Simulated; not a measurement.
**AlH₂+ (triplet): correlated methods under varied settings at distance Al1–H2 = 3.231 Å**

What do other methods and options give for AlH₂+ (triplet) at this geometry, and how long do they take?

Method: the settings change from run to run; program: unnamed code, Gaussian basis.

19 further runs of the same task are left out: 4 for a known fault of the program, 9 that didn't finish, 6 set aside as unsound or not needed.

**1. What is computed**

The geometry derives from a PBE0/def2-TZVP stationary point (not a proven minimum). One bond is set to the value named and the two fragments are kept rigid.

3 atoms, charge 1, spin multiplicity 3.

Atoms are counted from 1 here; the program's logs count them from 0.

Bond lengths: Al1–H3 1.722 Å.

**2. CCSD on ROHF/cc-pVDZ**

in.yaml

```yaml
crystal:
  periodic: [false, false, false]
  atoms:
    - {symbol: Al, position_ang: [0.000000, -0.027394, -0.146817]}
    - {symbol: H, position_ang: [0.000000, 1.660288, 2.608376]}
    - {symbol: H, position_ang: [0.000000, -0.926973, 1.321774]}
basis:
  gaussian: {orbitals: cc-pVDZ, fitting: {mean_field: def2-universal-jkfit}}
total_charge: 1
magnetization: {spin_polarized: false, initial_magnetization: 2}
correlation: {method: ccsd, electrons: outside_noble_gas}
accuracy: high
scf: {lower_state_search: off}
output: {forces: true}
```

On the command line:

```console
dft run in.yaml --threads 1 --pin off --events-out ev --progress --plain --max-ram 2393MiB
```

Standard output, cut to the lines that bear on the results:

```text
Functional definition: HF
  name "HF"
  cite "Fock, Z. Phys. 61, 126 (1930) doi:10.1007/BF01340294"
  parent pbe
[...]
164 factors; integrals over basis functions are off by at most 6.3e-1 eV
[...]
mean field -6603.64768494 eV, -242.6795763084 hartree, gradient 2.5e-8 eV, S^2 2.000000; 0 other end points of the search recorded, 0 dependent functions left out
5 core orbitals not correlated: weight in the atoms' cores, before any rotation towards them, 1.000 or more for the frozen orbitals, at most 0.000 for the correlated occupied ones
reference -6603.64768494 eV, -242.6795763084 hartree; 3, 1 occupied and 20, 22 virtual orbitals, 164 factors
second order -0.83113796 eV of doubles, -0.05564428 eV of singles
cycle   1  -1.12463734 eV  change   -2.4e-1 eV  update   5.4e-2
[...]
cycle  25  -1.31364219 eV  change   1.2e-10 eV  update  1.8e-10
[...]
Total energy: -6604.96132713 eV, -242.7278517684 hartree
Atom 0 at     0.000000    -0.027394    -0.146817 Å, force     0.000000    -0.346900     0.670228 eV/Å
Atom 1 at     0.000000     1.660288     2.608376 Å, force     0.000000     0.019287    -0.026536 eV/Å
Atom 2 at     0.000000    -0.926973     1.321774 Å, force    -0.000000     0.327613    -0.643692 eV/Å
Dipole moment:    -0.000000    -0.025498    -0.238646 e Å
Checks for a lower state left out: starts, cluster_reference, orbital_swaps, neighbouring_geometries, increment
```

Run time: 0.51 s. Hardware: 1 thread of Intel Xeon Platinum 8259CL at 2.50GHz, shared host.

From the report: correlation -1.3136 eV; T1 0.053; largest double amplitude 0.10.

**3. BCCD(T) on ROHF/cc-pVTZ-DK**

in.yaml

```yaml
crystal:
  periodic: [false, false, false]
  atoms:
    - {symbol: Al, position_ang: [0.000000, -0.027394, -0.146817]}
    - {symbol: H, position_ang: [0.000000, 1.660288, 2.608376]}
    - {symbol: H, position_ang: [0.000000, -0.926973, 1.321774]}
basis:
  gaussian: {orbitals: cc-pVTZ-DK}
total_charge: 1
magnetization: {spin_polarized: false, initial_magnetization: 2}
correlation: {method: bccd_t, electrons: valence}
```

Launched as before.

Standard output, cut to the lines that bear on the results:

```text
Functional definition: HF
  name "HF"
  cite "Fock, Z. Phys. 61, 126 (1930) doi:10.1007/BF01340294"
  parent pbe
[...]
358 factors; integrals over basis functions are off by at most 9.2e-4 eV
[...]
mean field -6615.70816266 eV, -243.1227906897 hartree, gradient 2.3e-6 eV, S^2 2.000000; 0 other end points of the search recorded, 0 dependent functions left out
[...]
5 core orbitals not correlated: weight in the atoms' cores, before any rotation towards them, 1.000 or more for the frozen orbitals, at most 0.000 for the correlated occupied ones
reference -6615.70816266 eV, -243.1227906897 hartree; 3, 1 occupied and 54, 56 virtual orbitals, 358 factors
second order -0.99969907 eV of doubles, -0.05675459 eV of singles
cycle   1  -1.30264742 eV  change   -2.4e-1 eV  update   5.4e-2
[...]
cycle  12  -1.46547183 eV  change   -2.7e-6 eV  update   3.9e-6
perturbative correction -0.02086867 eV, -0.0007669096 hartree
Total energy: -6617.19450316 eV, -243.1774126956 hartree
Relativity: scalar
```

It took 2 s on 1 thread of Intel Xeon Platinum 8259CL at 2.50GHz, shared host.

From the report: correlation -1.4863 eV; largest double amplitude 0.09.

**4. NEVPT2(4,9)/def2-SVPD**

in.yaml, as its differences from that of step 3:

```diff
@@ -7,5 +7,7 @@
 basis:
-  gaussian: {orbitals: cc-pVTZ-DK}
+  gaussian: {orbitals: def2-SVPD}
 total_charge: 1
 magnetization: {spin_polarized: false, initial_magnetization: 2}
-correlation: {method: bccd_t, electrons: valence}
+correlation: {method: sc_nevpt2, electrons: valence, active_space: {window: {electrons: 4, orbitals: 9}}}
+scf: {lower_state_search: light}
+output: {forces: true}
```

Launched as before.

Standard output, cut to the lines that bear on the results:

```text
Functional definition: HF
  name "HF"
  cite "Fock, Z. Phys. 61, 126 (1930) doi:10.1007/BF01340294"
  parent pbe
[...]
370 factors; integrals over basis functions are off by at most 1.1e-3 eV
[...]
mean field -6601.49084566 eV, -242.6003139266 hartree, gradient 1.2e-6 eV, S^2 2.000000; 0 other end points of the search recorded, 0 dependent functions left out
reference -6601.49084566 eV, -242.6003139266 hartree; 8, 6 occupied and 32, 34 virtual orbitals, 370 factors
state -6602.72146055 eV, -242.6455381897 hartree
state -6602.72146055 eV, -242.6455381897 hartree; corrected -6602.82606986 eV, -242.6493825112 hartree
[...]
Total energy: -6602.82606986 eV, -242.6493825112 hartree
Atom 0 at     0.000000    -0.027394    -0.146817 Å, force    -0.000000    -0.392102     0.758773 eV/Å
Atom 1 at     0.000000     1.660288     2.608376 Å, force     0.000000     0.010980    -0.035795 eV/Å
Atom 2 at     0.000000    -0.926973     1.321774 Å, force     0.000000     0.381122    -0.722978 eV/Å
Dipole moment:    -0.000000    -0.003739    -0.220163 e Å
```

It took 3.1 s on 1 thread of Intel Xeon Platinum 8259CL at 2.50GHz, shared host.

From the report: 680 determinants; active occupations 1.92, 1.00, 0.99, 0.04, 0.02, 0.02, 0.00, 0.00, 0.00.

**5. CCSDT(Q)/aug-cc-pVDZ**

in.yaml

```yaml
crystal:
  periodic: [false, false, false]
  atoms:
    - {symbol: Al, position_ang: [0.000000, -0.027394, -0.146817]}
    - {symbol: H, position_ang: [0.000000, 1.660288, 2.608376]}
    - {symbol: H, position_ang: [0.000000, -0.926973, 1.321774]}
basis:
  gaussian: {orbitals: aug-cc-pVDZ, fitting: {mean_field: def2-universal-jkfit}}
total_charge: 1
magnetization: {spin_polarized: true, initial_magnetization: 2}
hamiltonian: {xc: {name: r2SCAN}}
correlation: {method: ccsdt_q, electrons: outside_noble_gas}
```

The command is unchanged.

Standard output, cut to the lines that bear on the results:

```text
Functional definition: r2SCAN
  name "r2SCAN"
  cite "Furness, Kaplan, Ning, Perdew & Sun, J. Phys. Chem. Lett. 11, 8208 (2020) doi:10.1021/acs.jpclett.0c02405"
  cite "Furness, Kaplan, Ning, Perdew & Sun, J. Phys. Chem. Lett. 11, 9248 (2020) doi:10.1021/acs.jpclett.0c03077"
  parent r2scan
[...]
164 factors; integrals over basis functions are off by at most 6.3e-1 eV
[...]
mean field -6616.28663812 eV, -243.1440492708 hartree, gradient 4.8e-6 eV, S^2 2.017630; 0 other end points of the search recorded, 0 dependent functions left out
5 core orbitals not correlated: weight in the atoms' cores, before any rotation towards them, 1.000 or more for the frozen orbitals, at most 0.000 for the correlated occupied ones
reference -6603.70379130 eV, -242.6816381792 hartree; 3, 1 occupied and 37, 39 virtual orbitals, 164 factors
second order -0.86480220 eV of doubles, -0.07904570 eV of singles
cycle   1  -1.17214936 eV  change   -2.3e-1 eV  update   5.0e-2
[...]
cycle  15  -1.33991457 eV  change   -2.8e-7 eV  update   3.8e-7
perturbative correction -0.00003518 eV, -0.0000012927 hartree
Total energy: -6605.04374105 eV, -242.7308804243 hartree
```

It took 4.8 s on 1 thread of Intel Xeon Platinum 8259CL at 2.50GHz, shared host.

From the report: ⟨S²⟩ of the determinant 2.018 (pure triplet: 2.00); correlation -1.3399 eV; T1 0.029; largest double amplitude 0.07. The orbitals are Kohn-Sham ones, so correlation energy and T1 don't compare with those on Hartree-Fock orbitals.

**6. CCSDT(Q)/B on UHF/def2-TZVP**

in.yaml

```yaml
crystal:
  periodic: [false, false, false]
  atoms:
    - {symbol: Al, position_ang: [0.000000, -0.027394, -0.146817]}
    - {symbol: H, position_ang: [0.000000, 1.660288, 2.608376]}
    - {symbol: H, position_ang: [0.000000, -0.926973, 1.321774]}
basis:
  gaussian: {orbitals: def2-TZVP}
total_charge: 1
magnetization: {spin_polarized: true, initial_magnetization: 2}
correlation: {method: ccsdt_q_b, electrons: valence}
output: {forces: true}
```

Launched as before.

Standard output, cut to the lines that bear on the results:

```text
Functional definition: HF
  name "HF"
  cite "Fock, Z. Phys. 61, 126 (1930) doi:10.1007/BF01340294"
  parent pbe
[...]
608 factors; integrals over basis functions are off by at most 1.7e-7 eV
[...]
mean field -6603.91867558 eV, -242.6895350307 hartree, gradient 1.9e-6 eV, S^2 2.045520; 2 other end points of the search recorded, 0 dependent functions left out
determinant -6603.91867558 eV, -242.6895350307 hartree, with singles and doubles -6605.17751844 eV, -242.7357966526 hartree
determinant -6599.34654198 eV, -242.5215122201 hartree, with singles and doubles -6599.65195959 eV, -242.5327361101 hartree
5 core orbitals not correlated: weight in the atoms' cores, before any rotation towards them, 1.000 or more for the frozen orbitals, at most 0.000 for the correlated occupied ones
reference -6603.91867558 eV, -242.6895350307 hartree; 3, 1 occupied and 41, 43 virtual orbitals, 608 factors
second order -0.84053537 eV of doubles, -0.00000000 eV of singles
cycle   1  -1.05371088 eV  change   -2.1e-1 eV  update   5.2e-2
[...]
cycle  15  -1.25029744 eV  change   -1.8e-7 eV  update   3.7e-7
perturbative correction -0.00002357 eV, -0.0000008663 hartree
[...]
Total energy: -6605.16899659 eV, -242.7354834804 hartree
Atom 0 at     0.000000    -0.027394    -0.146817 Å, force    -0.000000    -0.372147     0.763239 eV/Å
Atom 1 at     0.000000     1.660288     2.608376 Å, force    -0.000000     0.002544    -0.052870 eV/Å
Atom 2 at     0.000000    -0.926973     1.321774 Å, force     0.000000     0.369603    -0.710369 eV/Å
Dipole moment:     0.000000    -0.018066    -0.227488 e Å
```

Run time: 34 s. Hardware: 1 thread of Intel Xeon Platinum 8259CL at 2.50GHz, shared host; peak memory 0.65 GiB.

From the report: ⟨S²⟩ of the determinant 2.046 (pure triplet: 2.00); correlation -1.2503 eV; T1 0.023; largest double amplitude 0.09.

**7. The runs in one table**

| level | correlated | functions | energy (eV) | time |
| --- | --- | --- | --- | --- |
| CCSD on ROHF/cc-pVDZ | outside noble gas | 28 | -6604.9613 | 0.51 s |
| BCCD(T) on ROHF/cc-pVTZ-DK | valence | 62 | -6617.1945 | 2 s |
| NEVPT2(4,9)/def2-SVPD | valence | 40 | -6602.8261 | 3.1 s |
| CCSDT(Q)/aug-cc-pVDZ (on r2SCAN orbitals) | outside noble gas | 45 | -6605.0437 | 4.8 s |
| CCSDT(Q)/B on UHF/def2-TZVP | valence | 49 | -6605.1690 | 34 s |

**8. What came out**

| quantity | value |
| --- | --- |
| runs | 5 |
| quickest | CCSD on ROHF/cc-pVDZ, 0.51 s |
| slowest | CCSDT(Q)/B on UHF/def2-TZVP, 34 s |

In words: Total energies in different bases, with other cores or another treatment of relativity can't be set against each other. CCSDT(Q)/B on UHF/def2-TZVP took 67 times as long as CCSD on ROHF/cc-pVDZ; the jobs differ in more than the method.
